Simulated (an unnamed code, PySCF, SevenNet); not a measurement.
# Lattice parameter a of cubic BN: levels of theory against measurement

Reference value: 3.593 Å (measured, corrected for zero-point motion; as tabulated in Goldzak et al. (2022), arXiv:2208.04865).

```json
[
 {"level (code)": "SevenNet-l3i5", "value (Å)": "3.618"},
 {"level (code)": "LDA (unnamed code)", "value (Å)": "…"},
 {"level (code)": "PBE (unnamed code)", "value (Å)": "…"},
 {"level (code)": "r²SCAN-D4 (unnamed code)", "value (Å)": "3.603"},
 {"level (code)": "PBE0 (unnamed code)", "value (Å)": "3.597"},
 {"level (code)": "MP2 (PySCF)", "value (Å)": "3.595 ± 0.02"},
 {"level (code)": "CCSD(T) (PySCF)", "value (Å)": "3.602 ± 0.02"}
]
```

**Question.** What belongs in the gaps?

**Answer.** 
- LDA (unnamed code), value (Å): 3.581
- PBE (unnamed code), value (Å): 3.625

Errors against the reference: SevenNet-l3i5 +0.70 %, LDA -0.33 %, PBE +0.89 %, r²SCAN-D4 +0.28 %, PBE0 +0.11 %, MP2 +0.06 %, CCSD(T) +0.25 %.

The bars of ±0.02 Å on MP2 and CCSD(T) are wider than their distances from the reference, so these two can't be ranked against LDA, r²SCAN-D4 and PBE0. Among the other levels, once the reference is moved by up to 0.11 % (a margin picked here for doubts on the reference and the settings) and values within 0.10 % count as equal, the nearest can be PBE0 (+0.11 %) or LDA (-0.33 %). Farthest off among them: PBE (+0.89 %). Within 0.5 %: LDA, r²SCAN-D4, PBE0, and by their central values alone MP2 and CCSD(T).

A ± on a computed value is a rough bar: the spread of its extrapolation, a floor set from checks against published values, or a statistical error. Cutoffs and k meshes differ between the levels. The unnamed code's density-functional and Hartree–Fock values are scalar-relativistic unless marked +SOC, with PAW data made under PBE.

Machine-learned potentials (SevenNet-l3i5) are trained on DFT data: a solid inside that data is no test of them.

Differences are worked out from the printed values.
